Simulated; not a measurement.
# CuCl: computed property card

CuCl:
```xyz
2
Lattice="0.0000 2.6450 2.6450 2.6450 0.0000 2.6450 2.6450 2.6450 0.0000" Properties=species:S:1:pos:R:3 pbc="T T T"
Cu     0.0000     0.0000     0.0000
Cl     3.9674     3.9674     3.9674
```

Space group F-43m (No. 216), zinc blende; conventional cell a = b = c = 5.290 Å, α = β = γ = 90.00°.

Method: PBEsol in a plane-wave PAW code. The cell and atoms are relaxed at this level. Other levels are named where they apply.

**Cell and energy**

* **Volume per atom**: 18.50 Å³
* **Density**: 4.44 g/cm³
* **Formation energy from the elements (no fitted shifts)**: -0.37 eV/atom

**Electronic structure**

- Band gap = 0.55 eV (direct)
- Valence-band maximum = at Γ
- Conduction-band minimum = at Γ
- Electron effective mass = 0.20 mₑ (isotropic)
- Hole effective mass, band 1 of 3 at the edge = 1.3 along [100], 5.8 along [110], 2.7 along [111] (mₑ)
- Hole effective mass, band 2 of 3 at the edge = 1.3 along [100], 1.3 along [110], 2.7 along [111] (mₑ)
- Hole effective mass, band 3 of 3 at the edge = 0.34 along [100], 0.28 along [110], 0.27 along [111] (mₑ)
- HSE06 gap on the PBEsol cell = 2.45 eV

**Mechanics**

- Bulk modulus (Birch–Murnaghan fit): 62.9 GPa
- Pressure derivative B′: 5.1
- Elastic constants (relaxed ions, GPa): C11 = 71.3, C12 = 58.7, C44 = 15.9
- Mechanical stability: stable (all eigenvalues of C positive)
- Hill bulk and shear moduli: 62.9 and 11.0 GPa
- Young's modulus: 31.1 GPa
- Poisson's ratio: 0.42
- Debye temperature from the elastic constants: 201 K
- Piezoelectric stress constants (proper, relaxed ions, C/m²): e14 = e25 = e36 = -0.43

**Dielectric response**

- Electronic dielectric constant ε∞ (DFPT) = 5.58
- Static dielectric constant ε0 (ions relaxed, cell fixed) = 7.87
- Born charges (a third of the trace) = Cu +1.05, Cl -1.05 e
- Largest static χ(2) component = 250 pm/V

**Phonons**

- Highest zone-centre frequency (without LO–TO term): 168 cm⁻¹
- Zone-centre stability: no imaginary mode at Γ
- Dynamical stability on the path: stable (no imaginary branch)
- Zero-point energy: 27.1 meV/atom
- Vibrational entropy at 300 K: 41.2 J/(K·mol of atoms)

Measured values beside these (the calculation is for a static lattice, so differences also hold thermal and zero-point effects unless the basis says static lattice):

| quantity | measured | PBEsol | basis and source |
|---|---|---|---|
| gap (eV) | 3.39 | 0.55; HSE06 2.45 | 0 K or low temperature; 2 K; as given in arXiv:1206.3780 |
| a (Å) | 5.409 | 5.290 | 0 K or low temperature; extrapolated to low temperature; as given in arXiv:1206.3780 |
| B₀ (GPa) | 38.1 | 62.9 | temperature not stated; as given in Abhijith M. Gopakumar, M. K. Gupta, R. Mittal et al., Physical Chemistry Chemical Physics (2017), arXiv:1612.07068 |
| ε∞ | 3.61 | 5.58 | room temperature; as given in Albert Feldman, Deane Horowitz, Journal of the Optical Society of America (1969), doi:10.1364/josa.59.001406 |
| ΔH_f (eV/atom) | -0.71 | -0.37 | room temperature; 298 K; as given in CRC Handbook of Chemistry and Physics, Standard Thermodynamic Properties of Chemical Substances |

The PBEsol relaxation kept the symmetry of its start. The run is not spin-polarised. Signs of piezoelectric constants follow the polarity of the cell as given. The references are the lowest solids computed at this level, not always the standard phases (solids in place of the gases).

Potentials: the earlier of the program's two PAW sets. The files were generated under PBE; for other functionals the program regenerates the frozen cores, and for LDA and PBEsol the local potential too.
